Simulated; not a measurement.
For spinel ZnGa₂O₄, PBEsol (PAW) gives:

```
Quantity                                                          Value
---------------------------------------------------------  ------------
lattice constant a                                              8.339 Å
bulk modulus                                                    187 GPa
cohesive energy                                            4.90 eV/atom
band gap at the measured cell (atoms relaxed with PBEsol)       2.51 eV
```

### Question
What does r²SCAN (plane waves, PAW) give for the same quantities?

### Answer

- lattice constant a: 8.328 Å (drops by 0.1 %)
- bulk modulus: 198 GPa (rises by 5.9 %)
- cohesive energy: 4.66 eV/atom (drops by 0.24 eV/atom)
- band gap at the measured cell (atoms relaxed with PBEsol): 3.21 eV (increases by 0.70 eV)

For comparison: lattice constant a 8.336 Å (measured, temperature not stated, not corrected to a static lattice; as tabulated in Errandonea et al. (2009), arXiv:1005.0264).

Changes are worked out from the printed values.

Unless a cell is named, each level is at its own relaxed cell (PBEsol 10.36, r²SCAN 10.31 Å³/atom).

Levels without +SOC have no spin–orbit coupling; where heavier elements are present it shifts gaps, mostly down, and can invert bands. Density-functional gaps are differences of (generalised) Kohn–Sham levels.

The program's density-functional and Hartree–Fock values are scalar-relativistic unless marked +SOC, with PAW data made under PBE.
